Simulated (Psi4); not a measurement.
# HF/6-311+G(d,p) run of SF4 (SMILES FS(F)(F)F)

What is the energy change on altering one bond length of SF4 at HF/6-311+G**? 

The calculation is run with Psi4 1.11.

1 further run of the same task is left out (set aside as unsound or not needed).

**Experimental background.**

From NIST CCCBDB, for the gas: dipole moment 0.63 D.

How close the calculation comes is told below.

## (1) The structure to begin with

SF4 has 5 atoms, charge 0, and is taken as a singlet. SMILES: `FS(F)(F)F`. The shape is that of a PBE0-D4/def2-TZVP optimisation.

Bond lengths: F1–S2 1.553 Å, S2–F3 1.649 Å, S2–F4 1.649 Å, S2–F5 1.553 Å. Angles: F1–S2–F3 87.6°, F1–S2–F4 87.6°, F1–S2–F5 101.3°, F3–S2–F4 172.5°, F3–S2–F5 87.6°, F4–S2–F5 87.6°.

## (2) Energy and gradient at HF/6-311+G(d,p)

Contents of f4s.xyz:

```xyz
5
F4S
F     -0.561200    -0.228000     1.172800
S      0.064000    -0.357400    -0.243000
F      1.536700    -0.462000     0.491400
F     -1.440100    -0.077300    -0.858200
F      0.400600     1.124600    -0.563100
```

Contents of calc.py:

```python
import psi4

psi4.set_memory('1600 MB')
psi4.set_num_threads(1)
psi4.core.set_output_file('output.dat', False)

with open('f4s.xyz') as f:
    atoms = ''.join(f.readlines()[2:])
geom = psi4.geometry('0 1\n' + atoms + 'symmetry c1')

psi4.set_options({
    'basis': '6-311+G**',
    'puream': True,
    'e_convergence': 1e-09,
    'd_convergence': 1e-08,
    'scf_type': 'pk',
})

result, w = psi4.gradient("scf", return_wfn=True)
print('gradient / Eh bohr^-1')
print(result.np.round(6))
print(f'energy = {w.energy():.10f} Eh')
```

On the command line:

```sh
$ python calc.py
```

output.dat:

```text
[...]
  Running in c1 symmetry.
[...]
  Nuclear repulsion =  298.719038940446751
[...]
  Multiplicity = 1
[...]
  Nalpha       = 26
  Nbeta        = 26
[...]
    Number of basis functions: 118
[...]
   @RHF iter   1:  -795.09205122188746   -3.20973e-02   5.83946e-03 ADIIS/DIIS
[...]
   @RHF iter  11:  -795.26330807048680   -2.29647e-11   8.92062e-09 DIIS
[...]
    Orbital Energies [Eh]
    ---------------------
    Doubly Occupied:
       1A    -92.324388     2A    -26.413789     3A    -26.413775
       4A    -26.322710     5A    -26.322685     6A     -9.295083
       7A     -6.975537     8A     -6.975292     9A     -6.972015
      10A     -1.789277    11A     -1.717524    12A     -1.633441
      13A     -1.616802    14A     -1.081470    15A     -0.873903
      16A     -0.869765    17A     -0.853707    18A     -0.799259
      19A     -0.743933    20A     -0.741115    21A     -0.741062
      22A     -0.672592    23A     -0.672360    24A     -0.664321
      25A     -0.658359    26A     -0.521816
[...]
  @RHF Final Energy:  -795.26330807048680
   => Energetics <=
    Nuclear Repulsion Energy =            298.7190389404467510
    One-Electron Energy =               -1698.6327358850508062
    Two-Electron Energy =                 604.6503888741171977
    Total Energy =                       -795.2633080704868007
[...]
 Multipole Moments:
 ------------------------------------------------------------------------------------
     Multipole            Electronic (a.u.)      Nuclear  (a.u.)        Total (a.u.)
 ------------------------------------------------------------------------------------
 L = 1.  Multiply by 2.5417464519 to convert [e a0] to [Debye]
 Dipole X            :         -0.0255973            0.0908802            0.0652830
 Dipole Y            :          0.1435628           -0.5074810           -0.3639182
 Dipole Z            :          0.0977201           -0.3450325           -0.2473124
 Magnitude           :                                                    0.4448165
[...]
  -Total Gradient:
     Atom            X                  Y                   Z
    ------   -----------------  -----------------  -----------------
       1       -0.006616353050     0.001417067716     0.014981484287
       2        0.002060070115    -0.011420183777    -0.007750556032
       3        0.005232309268    -0.003457999863     0.000196292160
       4       -0.004211436247    -0.002229551728    -0.004080900963
       5        0.003535409912     0.015690667653    -0.003346319451
[...]
```

Standard output:

```text
gradient / Eh bohr^-1
[[-0.006616  0.001417  0.014981]
 [ 0.00206  -0.01142  -0.007751]
 [ 0.005232 -0.003458  0.000196]
 [-0.004211 -0.00223  -0.004081]
 [ 0.003535  0.015691 -0.003346]]
energy = -795.2633080705 Eh
```

Run time: 6.6 s. Hardware: 1 thread of Intel Xeon 6975P-C (Granite Rapids), shared host; peak memory 0.56 GiB.

## (3) The distorted shape, same level

Contents of input.in:

```
memory 1600 mb

molecule molecule1 {
  F
  S 1 r2
  F 2 r3 1 a3
  F 2 r4 1 a4 3 d4
  F 2 r5 1 a5 4 d5

  r2 = 1.553097
  r3 = 1.648978
  a3 = 87.63915
  r4 = 1.649013
  a4 = 87.63669
  d4 = -174.22869
  r5 = 1.7861
  a5 = 101.2813
  d5 = 87.11249
  units angstrom
  symmetry c1
}

set reference rhf
set puream true
set e_convergence 1e-09
set d_convergence 1e-08
set scf_type pk

result, w = gradient("hf/6-311+G**", return_wfn=True)
oeprop(w, "LOWDIN_CHARGES", "QUADRUPOLE", "WIBERG_LOWDIN_INDICES", title="HF")
print_variables()
```

On the command line:

```sh
$ psi4 -i input.in -o input.out -n 1
```

input.out:

```text
[...]
  Running in c1 symmetry.
[...]
  Nuclear repulsion =  288.410437047574021
[...]
  Multiplicity = 1
[...]
  Nalpha       = 26
  Nbeta        = 26
[...]
    Number of basis functions: 118
[...]
   @RHF iter   1:  -795.03866688462688   -3.68088e-01   6.01250e-03 ADIIS/DIIS
[...]
   @RHF iter  14:  -795.23292330304810   -2.84217e-12   5.67443e-09 DIIS
[...]
    Orbital Energies [Eh]
    ---------------------
    Doubly Occupied:
       1A    -92.340627     2A    -26.429450     3A    -26.371533
       4A    -26.338222     5A    -26.338197     6A     -9.308952
       7A     -6.989373     8A     -6.988227     9A     -6.985346
      10A     -1.774391    11A     -1.653546    12A     -1.643730
      13A     -1.609706    14A     -1.083557    15A     -0.864058
      16A     -0.846610    17A     -0.835290    18A     -0.776638
      19A     -0.734403    20A     -0.730195    21A     -0.703440
      22A     -0.682469    23A     -0.674292    24A     -0.663252
      25A     -0.652407    26A     -0.535379
[...]
  @RHF Final Energy:  -795.23292330304810
   => Energetics <=
    Nuclear Repulsion Energy =            288.4104370475740211
    One-Electron Energy =               -1678.1801412491192877
    Two-Electron Energy =                 594.5367808984971134
    Total Energy =                       -795.2329233030480964
[...]
  -Total Gradient:
     Atom            X                  Y                   Z
    ------   -----------------  -----------------  -----------------
       1        0.001510569684     0.000082300309    -0.021796352111
       2        0.079554159953     0.003988715157    -0.002685767633
       3        0.009536408802    -0.014742089752     0.001454512483
       4        0.007998989673     0.015632527566     0.001448837303
       5       -0.098600128112    -0.004961453279     0.021578769958
[...]
 Multipole Moments:
 ------------------------------------------------------------------------------------
     Multipole            Electronic (a.u.)      Nuclear  (a.u.)        Total (a.u.)
 ------------------------------------------------------------------------------------
 L = 1.  Multiply by 2.5417464519 to convert [e a0] to [Debye]
 Dipole X            :          0.1950142            0.5438764            0.7388906
 Dipole Y            :          0.0096851            0.0273898            0.0370749
 Dipole Z            :         -0.2190838            0.3804514            0.1613676
 Magnitude           :                                                    0.7572142
 L = 2.  Multiply by 1.3450342976 to convert [e a0^2] to [Debye ang]
 Quadrupole XX       :       -103.1291446           78.8442474          -24.2848972
 Quadrupole XY       :          5.0535788           -4.8013290            0.2522498
[...]
```

Run time: 6.9 s. Hardware: 1 thread of Intel Xeon 6975P-C (Granite Rapids), shared host; peak memory 0.56 GiB.

## (4) Results

Level: HF/6-311+G**.

| quantity | value |
| --- | --- |
| first shape: total energy | -795.26331 Eh |
| first shape: dipole moment | 1.13 D |
| first shape: HOMO energy | -14.20 eV |
| first shape: LUMO energy | 1.27 eV |
| first shape: HOMO–LUMO gap | 15.47 eV |
| first shape: largest force on an atom | 0.845 eV/Å |
| distorted shape: total energy | -795.23292 Eh |
| distorted shape: dipole moment | 1.92 D |
| distorted shape: HOMO energy | -14.57 eV |
| distorted shape: LUMO energy | 0.09 eV |
| distorted shape: HOMO–LUMO gap | 14.65 eV |
| distorted shape: largest force on an atom | 5.196 eV/Å |
| energy change with the S2–F5 bond stretched from 1.553 to 1.786 Å | 0.827 eV |

What this shows: With the S2–F5 bond stretched from 1.553 to 1.786 Å the energy rises by 0.83 eV (19.1 kcal/mol). The first shape isn't relaxed at this level, so the change isn't measured from a minimum. The largest force (first shape) is 0.85 eV/Å: the shape isn't a stationary point for this species at this level. Experiment gives 0.63 D for the dipole moment (NIST CCCBDB), so the computed value is 0.50 D (79 %) too high.
